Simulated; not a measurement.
**Question.** Ge (diamond, Fd-3m) is relaxed with DFT-LDA with PAW potentials. What lattice parameters of the conventional cell result?

**Answer.** a = 5.621 Å.

**Question.** Is it a metal or does it have a gap at this level?

**Answer.** No gap at this level.

Measured, for comparison: gap (eV) 0.79 [static lattice; as given in Anna Miglio, Véronique Brousseau-Couture, Emile Godbout et al., npj Computational Materials (2020), arXiv:2011.12765] against 0.00 (no spin–orbit coupling); a (Å) 5.644 [static lattice; 0 K; as given in Daniel Mejia-Rodriguez, S. B. Trickey, Physical review. B. (2018), arXiv:1807.09216] against 5.621. The calculation is for a static lattice.

The cell was relaxed with LDA under the symmetry of its start. The volume moved by -26 % from the start of the relaxation. Scalar-relativistic: spin–orbit coupling is off unless named, which matters more the heavier the elements.

Potentials: the earlier of the program's two PAW sets. The files were generated under PBE; for other functionals the program regenerates the frozen cores, and for LDA and PBEsol the local potential too.
